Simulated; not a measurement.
System: rock-salt RbF. Method: LC-ωPBE (PAW).

Run with plane-wave cutoff 460 eV, 8×8×8 k mesh, Fermi–Dirac smearing 0.01 eV, scalar-relativistic PAW data made under PBE.

Properties against volume:

```csv
V (Å³/atom),P (GPa),direct gap at Γ (eV),smallest gap on the k mesh (eV)
22.175,1.25,13.464,13.293
22.589,0.69,13.367,13.223
23.068,0.11,13.258,13.143
23.747,-0.59,13.111,13.033
24.326,-1.10,12.992,12.942
```

The fundamental gap (13.13 eV at the equilibrium volume, on the SCF mesh) lies elsewhere than Γ–Γ.

Measured, for comparison: band gap 10.3 eV (temperature not stated, not corrected to a static lattice; as tabulated in Aguado et al. (1998), arXiv:cond-mat/9809176).

Spin–orbit coupling is not included.
